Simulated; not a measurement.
**BH4 (doublet): wave-function methods side by side at distance B1–H5 = 2.286 Å, cc-pVDZ**

Aim: climb from Hartree-Fock through coupled cluster and multireference methods for BH4 (doublet) at one geometry and basis, and see what each rung misses.

Computed with an electronic-structure code, Gaussian basis. Level: cc-pVDZ, core rule «outside noble gas», up to 1 orbitals frozen.

The runs, in order: UHF; CCSD(T) on ROHF; CCSD(T) on UHF; BCCD(T) on ROHF; CISD; CCSDT(Q) on ROHF; CCSDT(Q) on UHF; CISDTQ; CCSDTQ on ROHF; CCSDTQ on UHF; CASSCF and MRCISD+Q, 3 electrons in 3 orbitals; CASSCF and NEVPT2, 3 electrons in 3 orbitals; Full CI.

6 further runs of the same task are left out: 6 for a known fault of the program.

**1. The system**

The geometry derives from a PBE0/def2-TZVP stationary point (not a proven minimum). One bond is set to the value named and the two fragments are kept rigid.

5 atoms, charge 0, spin multiplicity 2.

Atoms are counted from 1 here; the program's logs count them from 0.

Bond lengths: B1–H2 1.220 Å, B1–H3 1.220 Å, B1–H4 1.220 Å. Angles: H2–B1–H3 96.8°, H2–B1–H4 96.8°, H3–B1–H4 139.9°.

Coordinates:

```xyz
5
BH4
B    -0.0251    0.0482    0.0478
H     0.3896    0.8607    0.8584
H    -0.4494   -0.7595    0.8582
H    -0.4379    0.8569   -0.7677
H     0.7663   -1.4755   -1.4614
```

In the tables R marks a restricted open-shell determinant and U an unrestricted one; 'pair' is the active space of 3 electrons in 3 orbitals; energies count from the table's Hartree-Fock row.

**2. UHF**

Contents of in.yaml:

```yaml
crystal:
  periodic: [false, false, false]
  atoms:
    - {symbol: B, position_ang: [-0.025051, 0.048236, 0.047775]}
    - {symbol: H, position_ang: [0.389634, 0.860732, 0.858428]}
    - {symbol: H, position_ang: [-0.449378, -0.759457, 0.858236]}
    - {symbol: H, position_ang: [-0.437863, 0.856883, -0.767668]}
    - {symbol: H, position_ang: [0.766299, -1.475533, -1.461426]}
basis:
  gaussian: {orbitals: cc-pVDZ}
magnetization: {spin_polarized: true, initial_magnetization: 1}
hamiltonian: {xc: hf}
output: {orbitals: {seedname: orbitals}}
```

Run with:

```
$ dft run in.yaml --threads 1 --pin off --events-out ev --progress --plain --max-ram 3840MiB --backend cpu
```

The program printed:

```text
Functional definition: HF
  name "HF"
  cite "Fock, Z. Phys. 61, 126 (1930) doi:10.1007/BF01340294"
  parent pbe
  exchange = exact_x
  correlation = 0
301 factors; integrals over basis functions are off by at most 1.5e-3 eV
mean field evaluation 1: about -728.6430 eV, gradient 8.9e0 eV
mean field evaluation 2: about -728.6428 eV, gradient 8.9e0 eV
mean field evaluation 4: about -730.2257 eV, gradient 1.5e0 eV
mean field evaluation 8: about -730.3042 eV, gradient 7.8e-2 eV
mean field -730.30454358 eV, -26.8381969583 hartree, gradient 6.8e-6 eV, S^2 0.758285; 0 other end points of the search recorded, 0 dependent functions left out
reference -730.30454358 eV, -26.8381969583 hartree; 5, 4 occupied and 29, 30 virtual orbitals, 301 factors
Total energy: -730.30454358 eV, -26.8381969583 hartree
```

Wall time 0.19 s (1 thread of AMD EPYC 7R13, shared host).

From the report: ⟨S²⟩ of the determinant 0.758 (pure doublet: 0.75).

**3. CCSD(T) on ROHF**

Changes to in.yaml since step 2:

```diff
@@ -10,4 +10,3 @@
   gaussian: {orbitals: cc-pVDZ}
-magnetization: {spin_polarized: true, initial_magnetization: 1}
-hamiltonian: {xc: hf}
-output: {orbitals: {seedname: orbitals}}
+magnetization: {spin_polarized: false, initial_magnetization: 1}
+correlation: {method: ccsd_t, electrons: outside_noble_gas}
```

The command is unchanged.

The program printed:

```text
Functional definition: HF
  name "HF"
  cite "Fock, Z. Phys. 61, 126 (1930) doi:10.1007/BF01340294"
  parent pbe
  exchange = exact_x
  correlation = 0
301 factors; integrals over basis functions are off by at most 1.5e-3 eV
mean field evaluation 1: about -728.5873 eV, gradient 1.1e1 eV
mean field evaluation 2: about -728.5871 eV, gradient 1.1e1 eV
mean field evaluation 4: about -730.2576 eV, gradient 1.9e0 eV
mean field evaluation 8: about -730.2883 eV, gradient 1.1e-3 eV
mean field evaluation 16: about -730.2877 eV, gradient 2.5e-1 eV
mean field evaluation 32: about -720.7169 eV, gradient 5.6e-2 eV
mean field -730.28832499 eV, -26.8376009361 hartree, gradient 6.9e-7 eV, S^2 0.750000; 1 other end points of the search recorded, 0 dependent functions left out
1 core orbitals not correlated: weight in the atoms' cores, before any rotation towards them, 1.000 or more for the frozen orbitals, at most 0.000 for the correlated occupied ones
reference -730.28832499 eV, -26.8376009361 hartree; 4, 3 occupied and 29, 30 virtual orbitals, 301 factors
second order -2.65491300 eV of doubles, -0.00567065 eV of singles
cycle   1  -3.16722645 eV  change   -5.1e-1 eV  update   5.0e-2
cycle   2  -3.34750123 eV  change   -1.8e-1 eV  update   2.0e-2
cycle   3  -3.35867673 eV  change   -1.1e-2 eV  update   9.1e-3
cycle   4  -3.36162653 eV  change   -2.9e-3 eV  update   5.9e-3
cycle   5  -3.36377436 eV  change   -2.1e-3 eV  update   3.2e-3
cycle   6  -3.36492208 eV  change   -1.1e-3 eV  update   1.2e-3
cycle   7  -3.36545652 eV  change   -5.3e-4 eV  update   5.9e-4
cycle   8  -3.36547085 eV  change   -1.4e-5 eV  update   3.3e-4
cycle   9  -3.36547424 eV  change   -3.4e-6 eV  update   1.7e-4
cycle  10  -3.36554851 eV  change   -7.4e-5 eV  update   6.4e-5
cycle  11  -3.36555424 eV  change   -5.7e-6 eV  update   2.7e-5
cycle  12  -3.36555349 eV  change    7.6e-7 eV  update   1.2e-5
cycle  13  -3.36554848 eV  change    5.0e-6 eV  update   5.2e-6
perturbative correction -0.05554161 eV, -0.0020411166 hartree
Total energy: -733.70941508 eV, -26.9633236780 hartree
```

Run time: 0.8 s. Hardware: 1 thread of AMD EPYC 7R13, shared host.

From the report: correlation -3.4211 eV; T1 0.023; largest double amplitude 0.04.

**4. CCSD(T) on UHF**

Changes to in.yaml since step 3:

```diff
@@ -10,3 +10,3 @@
   gaussian: {orbitals: cc-pVDZ}
-magnetization: {spin_polarized: false, initial_magnetization: 1}
+magnetization: {spin_polarized: true, initial_magnetization: 1}
 correlation: {method: ccsd_t, electrons: outside_noble_gas}
```

Launched as before.

The program printed:

```text
Functional definition: HF
  name "HF"
  cite "Fock, Z. Phys. 61, 126 (1930) doi:10.1007/BF01340294"
  parent pbe
  exchange = exact_x
  correlation = 0
301 factors; integrals over basis functions are off by at most 1.5e-3 eV
mean field evaluation 1: about -728.6430 eV, gradient 8.9e0 eV
mean field evaluation 2: about -728.6428 eV, gradient 8.9e0 eV
mean field evaluation 4: about -730.2257 eV, gradient 1.5e0 eV
mean field evaluation 8: about -730.3042 eV, gradient 7.8e-2 eV
mean field evaluation 16: about -730.2939 eV, gradient 4.9e-1 eV
mean field evaluation 32: about -727.4159 eV, gradient 1.6e-3 eV
mean field -730.30454358 eV, -26.8381969583 hartree, gradient 2.0e-6 eV, S^2 0.758285; 1 other end points of the search recorded, 0 dependent functions left out
determinant -730.30454358 eV, -26.8381969583 hartree, with singles and doubles -733.66450304 eV, -26.9616731910 hartree
determinant -727.41589306 eV, -26.7320410097 hartree, with singles and doubles -730.62825733 eV, -26.8500932192 hartree
1 core orbitals not correlated: weight in the atoms' cores, before any rotation towards them, 1.000 or more for the frozen orbitals, at most 0.000 for the correlated occupied ones
reference -730.30454358 eV, -26.8381969583 hartree; 4, 3 occupied and 29, 30 virtual orbitals, 301 factors
second order -2.65298677 eV of doubles, -0.00000000 eV of singles
cycle   1  -3.34147895 eV  change   -1.1e-1 eV  update   1.3e-2
cycle   2  -3.34445690 eV  change   -3.0e-3 eV  update   5.3e-3
cycle   3  -3.34730808 eV  change   -2.9e-3 eV  update   3.0e-3
cycle   4  -3.34808484 eV  change   -7.8e-4 eV  update   1.7e-3
cycle   5  -3.34850010 eV  change   -4.2e-4 eV  update   1.0e-3
cycle   6  -3.34898317 eV  change   -4.8e-4 eV  update   5.0e-4
cycle   7  -3.34920257 eV  change   -2.2e-4 eV  update   1.7e-4
cycle   8  -3.34923275 eV  change   -3.0e-5 eV  update   6.4e-5
cycle   9  -3.34924321 eV  change   -1.0e-5 eV  update   3.5e-5
cycle  10  -3.34925295 eV  change   -9.7e-6 eV  update   1.8e-5
cycle  11  -3.34925459 eV  change   -1.6e-6 eV  update   7.3e-6
perturbative correction -0.05566347 eV, -0.0020455948 hartree
Total energy: -733.70946164 eV, -26.9633253891 hartree
```

Wall time 0.7 s (1 thread of AMD EPYC 7R13, shared host).

From the report: ⟨S²⟩ of the determinant 0.758 (pure doublet: 0.75); correlation -3.4049 eV; T1 0.013; largest double amplitude 0.04.

**5. BCCD(T) on ROHF**

Changes to in.yaml since step 4:

```diff
@@ -10,3 +10,3 @@
   gaussian: {orbitals: cc-pVDZ}
-magnetization: {spin_polarized: true, initial_magnetization: 1}
-correlation: {method: ccsd_t, electrons: outside_noble_gas}
+magnetization: {spin_polarized: false, initial_magnetization: 1}
+correlation: {method: bccd_t, electrons: outside_noble_gas}
```

The command is unchanged.

The program printed:

```text
Functional definition: HF
  name "HF"
  cite "Fock, Z. Phys. 61, 126 (1930) doi:10.1007/BF01340294"
  parent pbe
  exchange = exact_x
  correlation = 0
301 factors; integrals over basis functions are off by at most 1.5e-3 eV
mean field evaluation 1: about -728.5873 eV, gradient 1.1e1 eV
mean field evaluation 2: about -728.5871 eV, gradient 1.1e1 eV
mean field evaluation 4: about -730.2576 eV, gradient 1.9e0 eV
mean field evaluation 8: about -730.2883 eV, gradient 1.1e-3 eV
mean field evaluation 16: about -730.2877 eV, gradient 2.5e-1 eV
mean field evaluation 32: about -720.7169 eV, gradient 5.6e-2 eV
mean field -730.28832499 eV, -26.8376009361 hartree, gradient 6.9e-7 eV, S^2 0.750000; 1 other end points of the search recorded, 0 dependent functions left out
1 core orbitals not correlated: weight in the atoms' cores, before any rotation towards them, 1.000 or more for the frozen orbitals, at most 0.000 for the correlated occupied ones
reference -730.28832499 eV, -26.8376009361 hartree; 4, 3 occupied and 29, 30 virtual orbitals, 301 factors
second order -2.65491300 eV of doubles, -0.00567065 eV of singles
cycle   1  -3.17381683 eV  change   -5.1e-1 eV  update   5.0e-2
cycle   2  -3.35046218 eV  change   -1.8e-1 eV  update   2.0e-2
cycle   3  -3.36100218 eV  change   -1.1e-2 eV  update   9.3e-3
cycle   4  -3.36176569 eV  change   -7.6e-4 eV  update   6.2e-3
cycle   5  -3.36243543 eV  change   -6.7e-4 eV  update   3.5e-3
cycle   6  -3.36248150 eV  change   -4.6e-5 eV  update   1.2e-3
cycle   7  -3.36308338 eV  change   -6.0e-4 eV  update   5.5e-4
cycle   8  -3.36325753 eV  change   -1.7e-4 eV  update   3.2e-4
cycle   9  -3.36319068 eV  change    6.7e-5 eV  update   1.7e-4
cycle  10  -3.36331196 eV  change   -1.2e-4 eV  update   7.1e-5
cycle  11  -3.36333917 eV  change   -2.7e-5 eV  update   3.2e-5
cycle  12  -3.36333860 eV  change    5.8e-7 eV  update   1.4e-5
cycle  13  -3.36332986 eV  change    8.7e-6 eV  update   5.9e-6
perturbative correction -0.05780132 eV, -0.0021241594 hartree
Total energy: -733.70945617 eV, -26.9633251881 hartree
```

Run time: 0.79 s. Hardware: 1 thread of AMD EPYC 7R13, shared host.

From the report: correlation -3.4211 eV; largest double amplitude 0.04.

**6. CISD**

Changes to in.yaml since step 5:

```diff
@@ -11,2 +11,2 @@
 magnetization: {spin_polarized: false, initial_magnetization: 1}
-correlation: {method: bccd_t, electrons: outside_noble_gas}
+correlation: {active_space: {ras: {orbitals: [3, 1, 29], electrons: 7, max_holes: 2, max_particles: 2}, fixed_orbitals: true}}
```

Launched as before.

The program printed:

```text
Functional definition: HF
  name "HF"
  cite "Fock, Z. Phys. 61, 126 (1930) doi:10.1007/BF01340294"
  parent pbe
  exchange = exact_x
  correlation = 0
301 factors; integrals over basis functions are off by at most 1.5e-3 eV
mean field evaluation 1: about -728.5873 eV, gradient 1.1e1 eV
mean field evaluation 2: about -728.5871 eV, gradient 1.1e1 eV
mean field evaluation 4: about -730.2576 eV, gradient 1.9e0 eV
mean field evaluation 8: about -730.2883 eV, gradient 1.1e-3 eV
mean field evaluation 16: about -730.2883 eV, gradient 6.9e-7 eV
mean field -730.28832499 eV, -26.8376009361 hartree, gradient 6.9e-7 eV, S^2 0.750000; 1 other end points of the search recorded, 0 dependent functions left out
reference -730.28832499 eV, -26.8376009361 hartree; 5, 4 occupied and 29, 30 virtual orbitals, 301 factors
state -733.53322849 eV, -26.9568489403 hartree
Total energy: -733.53322849 eV, -26.9568489403 hartree
```

Wall time 0.42 s (1 thread of AMD EPYC 7R13, shared host).

From the report: 10,342 determinants.

**7. CCSDT(Q) on ROHF**

Changes to in.yaml since step 6:

```diff
@@ -11,2 +11,2 @@
 magnetization: {spin_polarized: false, initial_magnetization: 1}
-correlation: {active_space: {ras: {orbitals: [3, 1, 29], electrons: 7, max_holes: 2, max_particles: 2}, fixed_orbitals: true}}
+correlation: {method: ccsdt_q, electrons: outside_noble_gas}
```

The command is unchanged.

The program printed:

```text
Functional definition: HF
  name "HF"
  cite "Fock, Z. Phys. 61, 126 (1930) doi:10.1007/BF01340294"
  parent pbe
  exchange = exact_x
  correlation = 0
623 factors; integrals over basis functions are off by at most 2.1e-7 eV
mean field evaluation 1: about -728.5873 eV, gradient 1.1e1 eV
mean field evaluation 2: about -728.5871 eV, gradient 1.1e1 eV
mean field evaluation 4: about -730.2576 eV, gradient 1.9e0 eV
mean field evaluation 8: about -730.2883 eV, gradient 1.1e-3 eV
mean field evaluation 16: about -730.2877 eV, gradient 2.5e-1 eV
mean field evaluation 32: about -720.7169 eV, gradient 5.6e-2 eV
mean field -730.28833672 eV, -26.8376013673 hartree, gradient 6.9e-7 eV, S^2 0.750000; 1 other end points of the search recorded, 0 dependent functions left out
1 core orbitals not correlated: weight in the atoms' cores, before any rotation towards them, 1.000 or more for the frozen orbitals, at most 0.000 for the correlated occupied ones
reference -730.28833672 eV, -26.8376013673 hartree; 4, 3 occupied and 29, 30 virtual orbitals, 623 factors
second order -2.65493053 eV of doubles, -0.00567071 eV of singles
cycle   1  -3.16721323 eV  change   -5.1e-1 eV  update   5.3e-2
cycle   2  -3.40850980 eV  change   -2.4e-1 eV  update   2.2e-2
cycle   3  -3.42283860 eV  change   -1.4e-2 eV  update   9.9e-3
cycle   4  -3.42842897 eV  change   -5.6e-3 eV  update   7.2e-3
cycle   5  -3.43085436 eV  change   -2.4e-3 eV  update   4.8e-3
cycle   6  -3.43330606 eV  change   -2.5e-3 eV  update   2.4e-3
cycle   7  -3.43570351 eV  change   -2.4e-3 eV  update   1.5e-3
cycle   8  -3.43608822 eV  change   -3.8e-4 eV  update   9.0e-4
cycle   9  -3.43613840 eV  change   -5.0e-5 eV  update   4.6e-4
cycle  10  -3.43646550 eV  change   -3.3e-4 eV  update   2.0e-4
cycle  11  -3.43659352 eV  change   -1.3e-4 eV  update   9.1e-5
cycle  12  -3.43656985 eV  change    2.4e-5 eV  update   3.5e-5
cycle  13  -3.43653091 eV  change    3.9e-5 eV  update   1.5e-5
cycle  14  -3.43652106 eV  change    9.9e-6 eV  update   6.7e-6
cycle  15  -3.43652443 eV  change   -3.4e-6 eV  update   3.6e-6
cycle  16  -3.43652786 eV  change   -3.4e-6 eV  update   2.0e-6
cycle  17  -3.43652832 eV  change   -4.6e-7 eV  update   1.0e-6
cycle  18  -3.43652719 eV  change    1.1e-6 eV  update   6.6e-7
cycle  19  -3.43652654 eV  change    6.4e-7 eV  update   3.7e-7
cycle  20  -3.43652638 eV  change    1.6e-7 eV  update   2.4e-7
perturbative correction -0.00134881 eV, -0.0000495677 hartree
Total energy: -733.72621191 eV, -26.9639409501 hartree
```

Run time: 7.5 s. Hardware: 1 thread of AMD EPYC 7R13, shared host.

From the report: correlation -3.4379 eV; T1 0.025; largest double amplitude 0.05.

**8. CCSDT(Q) on UHF**

Changes to in.yaml since step 7:

```diff
@@ -10,3 +10,3 @@
   gaussian: {orbitals: cc-pVDZ}
-magnetization: {spin_polarized: false, initial_magnetization: 1}
+magnetization: {spin_polarized: true, initial_magnetization: 1}
 correlation: {method: ccsdt_q, electrons: outside_noble_gas}
```

Launched as before.

The program printed:

```text
Functional definition: HF
  name "HF"
  cite "Fock, Z. Phys. 61, 126 (1930) doi:10.1007/BF01340294"
  parent pbe
  exchange = exact_x
  correlation = 0
623 factors; integrals over basis functions are off by at most 2.1e-7 eV
mean field evaluation 1: about -728.6430 eV, gradient 8.9e0 eV
mean field evaluation 2: about -728.6428 eV, gradient 8.9e0 eV
mean field evaluation 4: about -730.2257 eV, gradient 1.5e0 eV
mean field evaluation 8: about -730.3042 eV, gradient 7.8e-2 eV
mean field evaluation 16: about -730.2939 eV, gradient 4.9e-1 eV
mean field evaluation 32: about -727.4159 eV, gradient 1.6e-3 eV
mean field -730.30455524 eV, -26.8381973870 hartree, gradient 2.0e-6 eV, S^2 0.758285; 1 other end points of the search recorded, 0 dependent functions left out
determinant -730.30455524 eV, -26.8381973870 hartree, with singles and doubles -733.66451161 eV, -26.9616735060 hartree
determinant -727.41590570 eV, -26.7320414743 hartree, with singles and doubles -730.62826773 eV, -26.8500936015 hartree
1 core orbitals not correlated: weight in the atoms' cores, before any rotation towards them, 1.000 or more for the frozen orbitals, at most 0.000 for the correlated occupied ones
reference -730.30455524 eV, -26.8381973870 hartree; 4, 3 occupied and 29, 30 virtual orbitals, 623 factors
second order -2.65300450 eV of doubles, -0.00000000 eV of singles
cycle   1  -3.15789027 eV  change   -5.0e-1 eV  update   5.2e-2
cycle   2  -3.39544260 eV  change   -2.4e-1 eV  update   2.1e-2
cycle   3  -3.40852637 eV  change   -1.3e-2 eV  update   8.0e-3
cycle   4  -3.41275495 eV  change   -4.2e-3 eV  update   5.7e-3
cycle   5  -3.41489134 eV  change   -2.1e-3 eV  update   4.2e-3
cycle   6  -3.41799599 eV  change   -3.1e-3 eV  update   2.4e-3
cycle   7  -3.42037731 eV  change   -2.4e-3 eV  update   1.3e-3
cycle   8  -3.42033987 eV  change    3.7e-5 eV  update   6.2e-4
cycle   9  -3.42014546 eV  change    1.9e-4 eV  update   3.2e-4
cycle  10  -3.42028014 eV  change   -1.3e-4 eV  update   1.4e-4
cycle  11  -3.42035191 eV  change   -7.2e-5 eV  update   6.7e-5
cycle  12  -3.42033080 eV  change    2.1e-5 eV  update   2.6e-5
cycle  13  -3.42030741 eV  change    2.3e-5 eV  update   1.2e-5
cycle  14  -3.42029450 eV  change    1.3e-5 eV  update   5.9e-6
cycle  15  -3.42029368 eV  change    8.2e-7 eV  update   3.3e-6
cycle  16  -3.42029550 eV  change   -1.8e-6 eV  update   1.7e-6
cycle  17  -3.42029609 eV  change   -5.8e-7 eV  update   1.0e-6
cycle  18  -3.42029516 eV  change    9.3e-7 eV  update   7.1e-7
cycle  19  -3.42029438 eV  change    7.8e-7 eV  update   5.0e-7
cycle  20  -3.42029416 eV  change    2.2e-7 eV  update   3.2e-7
perturbative correction -0.00143232 eV, -0.0000526368 hartree
Total energy: -733.72628173 eV, -26.9639435159 hartree
```

Run time: 7 s. Hardware: 1 thread of AMD EPYC 7R13, shared host.

From the report: ⟨S²⟩ of the determinant 0.758 (pure doublet: 0.75); correlation -3.4217 eV; T1 0.015; largest double amplitude 0.05.

**9. CISDTQ**

Changes to in.yaml since step 8:

```diff
@@ -10,3 +10,3 @@
   gaussian: {orbitals: cc-pVDZ}
-magnetization: {spin_polarized: true, initial_magnetization: 1}
-correlation: {method: ccsdt_q, electrons: outside_noble_gas}
+magnetization: {spin_polarized: false, initial_magnetization: 1}
+correlation: {active_space: {ras: {orbitals: [3, 1, 29], electrons: 7, max_holes: 4, max_particles: 4}, fixed_orbitals: true}}
```

Run with:

```
$ dft run in.yaml --threads 2 --pin off --events-out ev --progress --plain --max-ram 34560MiB --backend cuda --devices 0, --max-vram 37GiB
```

The program printed:

```text
Functional definition: HF
  name "HF"
  cite "Fock, Z. Phys. 61, 126 (1930) doi:10.1007/BF01340294"
  parent pbe
  exchange = exact_x
  correlation = 0
301 factors; integrals over basis functions are off by at most 1.5e-3 eV
mean field evaluation 1: about -728.5873 eV, gradient 1.1e1 eV
mean field evaluation 2: about -728.5871 eV, gradient 1.1e1 eV
mean field evaluation 4: about -730.2576 eV, gradient 1.9e0 eV
mean field evaluation 8: about -730.2883 eV, gradient 1.1e-3 eV
mean field evaluation 16: about -730.2883 eV, gradient 6.9e-7 eV
mean field -730.28832499 eV, -26.8376009361 hartree, gradient 6.9e-7 eV, S^2 0.750000; 1 other end points of the search recorded, 0 dependent functions left out
reference -730.28832499 eV, -26.8376009361 hartree; 5, 4 occupied and 29, 30 virtual orbitals, 301 factors
state -733.72286460 eV, -26.9638179390 hartree
Total energy: -733.72286460 eV, -26.9638179390 hartree
```

Run time: 6 s. Hardware: 1 × H100 (card shared with other runs) with 2 threads of AMD EPYC 7R13, shared host; peak host memory 0.87 GiB.

From the report: 3,455,607 determinants.

(Continued in part 2 of 2.)
